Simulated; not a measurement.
BaO (rock salt, Fm-3m) is relaxed with plane-wave PAW PBE. What lattice parameters of the conventional cell result?

a = 5.574 Å.

Is it a metal or does it have a gap at this level?

A gap of 2.10 eV, direct.

Measured, for comparison: gap (eV) 4.40 [temperature not stated; as given in arXiv:2211.14644] against 2.10 (no spin–orbit coupling); a (Å) 5.540 [room temperature; 300 K; as given in Juan A. Santana, Jaron T. Krogel, Paul R. C. Kent et al., The Journal of Chemical Physics (2016), arXiv:1608.06321] against 5.574. The calculation is for a static lattice.

The cell was relaxed with PBE under the symmetry of its start. Scalar-relativistic: spin–orbit coupling is off unless named, which matters more the heavier the elements.

Potentials: the later of the program's two PAW sets.
